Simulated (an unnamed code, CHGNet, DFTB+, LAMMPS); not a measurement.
How well does each level of theory give the surface energy (computed: mean of the (100), (110) and (111) faces) of fcc Ag?

Reference value: 1.25 J/m² (measured, 0 K, liquid surface tension extrapolated to 0 K by a phenomenological method; average over faces; as tabulated in Patra et al. (2017), arXiv:1702.08515).

```csv
level (code),value (J/m²)
EAM u3 (LAMMPS),0.69
GFN1-xTB as cut by DFTB+,1.06
CHGNet 0.3.0,0.56
LDA (unnamed code),___
PBE (unnamed code),0.82
r²SCAN (unnamed code),___
HSE06 (unnamed code),0.86
```

Problem. Complete the blanks.

Solution. 
- LDA (unnamed code), value (J/m²): 1.29
- r²SCAN (unnamed code), value (J/m²): 1.00

Differences against the reference: EAM u3 -45 %, GFN1-xTB as cut by DFTB+ -15.2 %, CHGNet 0.3.0 -55 %, LDA +3.2 %, PBE -34 %, r²SCAN -20 %, HSE06 -31 %.

Once the reference is moved by up to 6.7 % (a margin picked here for doubts on the reference and the settings, and for temperature and zero-point motion) and values within 1.7 % count as equal, the nearest can be LDA (+3.2 %) or GFN1-xTB as cut by DFTB+ (-15.2 %). Farthest off among them: CHGNet 0.3.0 (-55 %).

Computed faces are unreconstructed. GFN1-xTB as cut by DFTB+: the method was fitted mainly to molecules. GFN1-xTB as cut by DFTB+: codes differ in how they cut the long-range tail of xTB's charge interaction in a crystal, so the value belongs to this code. HSE06: exact exchange on metals is sensitive to the k mesh and can open a false gap. HSE06: the run warned that the count of filled bands differs between k points. Values are at the level's own equilibrium cell; HSE06 at the r²SCAN cell. The unnamed code's density-functional and Hartree–Fock values are scalar-relativistic unless marked +SOC, with PAW data made under PBE.

Empirical potentials (EAM u3) are fitted to chosen data: where that held the value shown, agreement is built in, and what lay outside the fit can be far off. CHGNet 0.3.0 is trained on DFT data for bulk crystals, so surfaces test it outside what it was trained on.

Differences are worked out from the printed values.
